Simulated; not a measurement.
# Methylamine (CH5N): up Jacob's ladder to CCSD(T)

Aim: compute methylamine (CH5N) with functionals from several rungs and with coupled cluster, and see how far each lands from CCSD(T) at the basis-set limit for the atomisation energy.

Program: an electronic-structure code, Gaussian basis. Level of theory: functionals in def2-TZVPP, the program's frozen cores in correlated methods. These are calculated values, not measurements.

Plan: LDA (SPW92), PBE-D4, revPBE-D4, BLYP-D4, r2SCAN-D4, B97M-V, PBE0-D4, B3LYP-D4, r2SCANh-D4, r2SCAN0-D4, HSE06-D4, BHLYP-D4, CAM-B3LYP-D4, LC-ωPBE, ωB97X-V, ωB97M-V, B2PLYP, PBE-QIDH; CCSD(T)/def2-SVP; CCSD(T)/def2-TZVPP; MP2/def2-QZVPP; extrapolation to the limit; RPA on PBE.

2 further runs of the same task are left out: 2 that didn't finish.

## Step 1: The geometry

An earlier PBE0-D4 in a triple-zeta def2 set relaxation fixed the geometry.

SMILES `CN`, 7 atoms, charge 0, spin multiplicity 1.

Atoms are counted from 1 here; the program's logs count them from 0.

Bond lengths: C1–N2 1.453 Å, C1–H3 1.100 Å, C1–H4 1.092 Å, C1–H5 1.092 Å, N2–H6 1.012 Å, N2–H7 1.012 Å. Angles: N2–C1–H3 115.4°, N2–C1–H4 109.4°, N2–C1–H5 109.4°, H3–C1–H4 107.7°, H3–C1–H5 107.7°, H4–C1–H5 106.9°, C1–N2–H6 110.6°, C1–N2–H7 110.6°, H6–N2–H7 106.7°.

## Step 2: LDA

This LDA is Slater exchange with PW92 correlation.

in.yaml

```yaml
crystal:
  periodic: [false, false, false]
  atoms:
    - {symbol: C, position_ang: [-0.473792, -0.138414, -0.281476]}
    - {symbol: N, position_ang: [0.801602, 0.390940, 0.170483]}
    - {symbol: H, position_ang: [-0.984446, -0.806354, 0.427507]}
    - {symbol: H, position_ang: [-0.327168, -0.690688, -1.212464]}
    - {symbol: H, position_ang: [-1.150545, 0.689292, -0.505452]}
    - {symbol: H, position_ang: [1.448009, -0.360593, 0.373534]}
    - {symbol: H, position_ang: [0.686340, 0.915816, 1.027857]}
basis:
  gaussian: {orbitals: def2-TZVPP}
hamiltonian: {xc: lda}
output: {orbitals: {seedname: orbitals}}
```

The runs that follow: PBE-D4 (GGA); revPBE-D4 (GGA); BLYP-D4 (GGA); r2SCAN-D4 (meta-GGA); B97M-V (meta-GGA); PBE0-D4 (hybrid); B3LYP-D4 (hybrid); r2SCANh-D4 (hybrid); r2SCAN0-D4 (hybrid); HSE06-D4 (hybrid); BHLYP-D4 (hybrid); CAM-B3LYP-D4 (range-separated); LC-ωPBE-D4 (range-separated); ωB97X-V (range-separated); ωB97M-V (range-separated); B2PLYP (double hybrid); PBE-QIDH (double hybrid); CCSD(T) in def2-SVP; CCSD(T) in def2-TZVPP; MP2 in def2-QZVPP; RPA on PBE orbitals.

Q: Predict the results of all the runs planned. Wanted: atomisation energy, CCSD(T)/CBS; farthest beyond LDA; mean size of error, GGA; mean size of error, meta-GGA; mean size of error, hybrid; mean size of error, range-separated; mean size of error, double hybrid; gap, smallest and largest; T1 diagnostic.

The runs gave:

| quantity | value |
| --- | --- |
| atomisation energy, CCSD(T)/CBS | 2437.2 kJ/mol |
| functionals within 12.2 kJ/mol (0.5 %) | BLYP-D4, B97M-V, PBE0-D4, HSE06-D4, ωB97X-V, ωB97M-V |
| farthest beyond LDA | BHLYP-D4 (-57.2 kJ/mol) |
| mean size of error, GGA | 20.7 kJ/mol |
| mean size of error, meta-GGA | 10.8 kJ/mol |
| mean size of error, hybrid | 24.1 kJ/mol |
| mean size of error, range-separated | 10.6 kJ/mol |
| mean size of error, double hybrid | 24.5 kJ/mol |
| gap, smallest and largest | 5.46 eV (BLYP-D4), 12.88 eV (LC-ωPBE) |
| T1 diagnostic | 0.0077 |
| triples share of the correlation energy | 3.3 % |

In words: The LDA atomisation energy is off by 324.8 kJ/mol (13 %): it overbinds. PBE-D4 misses by +38.5 kJ/mol. Double hybrids carry the basis error of their MP2 part in triple zeta, and no dispersion term here, so their miss is partly the set-up's. The rungs range-separated, meta-GGA miss on average by less than the doubt on the reference (12.2 kJ/mol), so they tie. Misses under about 12.2 kJ/mol are within the doubt on the reference itself, which lacks core-valence correlation, relativity and higher excitations. Hartree-Fock recovers 71 % of the binding; the rest is correlation. CCSD(T) in def2-SVP is off by -139.9 kJ/mol, more than most functionals: a good method in a small basis is no reference. The gap grows from 5.5 to 12.9 eV across the functionals, mostly with the share of exact exchange. Against the measured enthalpy of formation, CCSD(T)/CBS is off by -0.5 kJ/mol and PBE-D4 by -39.0 kJ/mol. Left out at every level are anharmonicity, which would lower the calculated values a little, and the spin-orbit lowering of the C atoms, which would raise them a little; core-valence correlation, missing in the reference, would lower it.

**Sources of the measured values.**

From Active Thermochemical Tables 1.112, for the gas of CH5N at 298.15 K: enthalpy of formation -20.91 ± 0.53 kJ/mol.

Cost: 22 of the runs behind this (inputs of 7 atoms) needed 0.55 to 25 s of wall time each (median 1.6 s), on 2 threads (processor not recorded). Among them: CCSD(T)/def2-SVP single point, 0.6 s; PBE0-D4/def2-TZVPP single point, 1.1 s; CAM-B3LYP-D4/def2-TZVPP single point, 1.4 s; r2SCANh-D4/def2-TZVPP single point, 1.9 s; wB97M-V/def2-TZVPP single point, 4.1 s; PBE0-D4/def2-TZVP vibrational analysis, 25 s. The times give a sense of scale, and aren't a controlled comparison. The program was a development build.
